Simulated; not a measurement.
With plane-wave PAW r²SCAN, Ni in the fcc (Cu type) structure (Fm-3m) relaxes to a = 3.479 Å. Ni has 12 nearest neighbours from 2.46 Å (cuboctahedral).

Electronic character: metallic (no gap). The magnetic state found is ferromagnetic.

The bulk modulus is 216 GPa. The relaxed-ion elastic constants in GPa are C11 = 309, C12 = 173, C44 = 147. The elastic constants imply a Debye temperature near 517 K.

Measured, for comparison: a (Å) 3.508 [static lattice; 0 K; as given in Daniel Mejia-Rodriguez, S. B. Trickey, Physical review. B. (2018), arXiv:1807.09216] against 3.479; B₀ (GPa) 192 [static lattice; 0 K; as given in Daniel Mejia-Rodriguez, S. B. Trickey, Physical review. B. (2018), arXiv:1807.09216] against 216; C11 (GPa) 261 [0 K or low temperature; 0 K; as given in Changle Li, Song Lu, Levente Vitos, Scripta Materialia (2021), arXiv:2102.01972] against 309. The calculation is for a static lattice.

The r²SCAN relaxation kept the symmetry of its start. The final state is ferromagnetic, chosen from 3 collinear starts compared on coarse meshes (ties went to the first, and starts can fall back to one state), not a proven ground state. Textbook magnetic order: ferromagnetic. Other orbital occupations within this spin state were not tried. For itinerant 3d metals, meta-GGAs of the SCAN family and hybrids are commonly reported to give too large moments. As this level gives no gap, shear constants depend on the k-mesh and smearing (Fermi–Dirac, 0.1 eV here).

Potentials: the later of the program's two PAW sets.
